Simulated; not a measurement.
Ti (hcp (Mg type)): measured values beside static-lattice DFT from the program (plane waves, PAW), each functional on its own relaxed cell.

Basis and source of the measured values:
- V: static lattice; 0 K; as given in K. Lejaeghere, V. Van Speybroeck, G. Van Oost et al., Critical reviews in solid state and materials sciences (2013), arXiv:1204.2733
- B₀: static lattice; 0 K; zero-point energy and finite temperature contributions removed; as given in Vázquez-Parga, Fernández-Martínez, Viñes, J. Chem. Theory Comput. (2023), doi:10.1021/acs.jctc.3c00612
- C11, C12, C13, C33, C44: 0 K or low temperature; 4 K; as given in Alberto Ferrari, Malte Schröder, Yury Lysogorskiy et al., Modelling and Simulation in Materials Science and Engineering (2019), arXiv:1905.01197

```
quantity     measured  PBEsol  r²SCAN  r²SCAN+D4
-----------  --------  ------  ------  ---------
V (Å³/atom)     17.50   16.72   17.31      17.22
B₀ (GPa)          108       –     117          –
C11 (GPa)         176       –     178          –
C12 (GPa)        87.0       –    98.3          –
C13 (GPa)        68.0       –    76.1          –
C33 (GPa)         191       –     197          –
C44 (GPa)        51.0       –    47.9          –
```

Errors where the measurement is reduced to the static lattice: V: PBEsol -4.4 %, r²SCAN -1.1 %, r²SCAN+D4 -1.6 %; B₀: r²SCAN 8.1 %.

Where the basis is not the static lattice, differences also hold thermal and zero-point effects, which the calculations leave out.

All cells were relaxed under the symmetry of their starts (and spin orders); stability against distortions was not tested throughout. Rows with no word on spin ran without spin polarisation.

Potentials: the later of the program's two PAW sets.

The program is a plane-wave DFT code.
